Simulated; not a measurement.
InSb:
```
InSb
1.0
    0.00000     3.31752     3.31752
    3.31752     0.00000     3.31752
    3.31752     3.31752     0.00000
Sb In
1 1
Cartesian
  4.97628   4.97628   4.97628
  0.00000   0.00000   0.00000
```

Relaxed with PBE. Special points in fractions of this cell's reciprocal vectors: Γ (0.000, 0.000, 0.000); X (0.500, 0.000, 0.500); U (0.625, 0.250, 0.625); K (0.375, 0.375, 0.750); L (0.500, 0.500, 0.500); W (0.500, 0.250, 0.750).

**Question.** List the band energies nearest the Fermi level at these points for the unnamed program at the PBE with spin–orbit coupling level (PAW).

**Answer.** In eV from the Fermi level; about four levels below and three above (degenerate sets whole), none deeper than 8.9 eV; points with the same levels are listed once.

```json
[
 {"k": "Γ", "below": "-0.82 -0.82 -0.72 -0.72", "above": "0.00 0.00 0.00 0.00"},
 {"k": "X", "below": "-2.37 -2.37 -2.19 -2.19", "above": "1.14 1.14 1.24 1.24"},
 {"k": "U", "below": "-3.13 -2.98 -1.97 -1.95", "above": "1.40 1.43 3.28"},
 {"k": "L", "below": "-1.37 -1.37 -0.92 -0.92", "above": "0.19 0.19 3.47 3.47"},
 {"k": "W", "below": "-2.99 -2.70 -2.69 -2.63", "above": "2.81 3.19 3.72"}
]
```

Space group F-43m (zinc blende). The cell was relaxed with PBE under the symmetry of its start; phonons on a q-mesh show no instability. The measured gap is 0.26 eV (E0, Γ; static lattice; as given in arXiv:2302.06325), which this level misses. The Fermi level of a semimetal is unsure by some 0.05 eV on such meshes.

Potentials: the later of the program's two PAW sets.
